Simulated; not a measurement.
In plane-wave PAW PBEsol, Cs in the bcc (W type) structure (Im-3m) relaxes to a = 6.011 Å. Cs has 8 nearest neighbours from 5.21 Å (cubic).

Electronic character: metallic (no gap).

The bulk modulus is 2.0 GPa. The relaxed-ion elastic constants in GPa are C11 = 2.3, C12 = 1.9, C44 = 1.6. The elastic constants imply a Debye temperature near 42.3 K.

Measured, for comparison: a (Å) 6.039 [static lattice; 0 K; as given in Gábor I. Csonka, John P. Perdew, Adrienn Ruzsinszky et al., Physical Review B (2009), arXiv:0903.4037] against 6.011; B₀ (GPa) 2.1 [static lattice; 0 K; as given in H. Levämäki, M. P. J. Punkkinen, K. Kokko et al., Physical Review B (2014), arXiv:1402.3671] against 2.0; C11 (GPa) 2.6 [temperature not stated; as given in arXiv:1601.06701] against 2.3. The calculation is for a static lattice.

The cell was relaxed with PBEsol under the symmetry of its start. As this level gives no gap, shear constants depend on the k-mesh and smearing (Fermi–Dirac, 0.1 eV here). Spin–orbit coupling is left out wherever it is not named.

Potentials: the later of the program's two PAW sets.
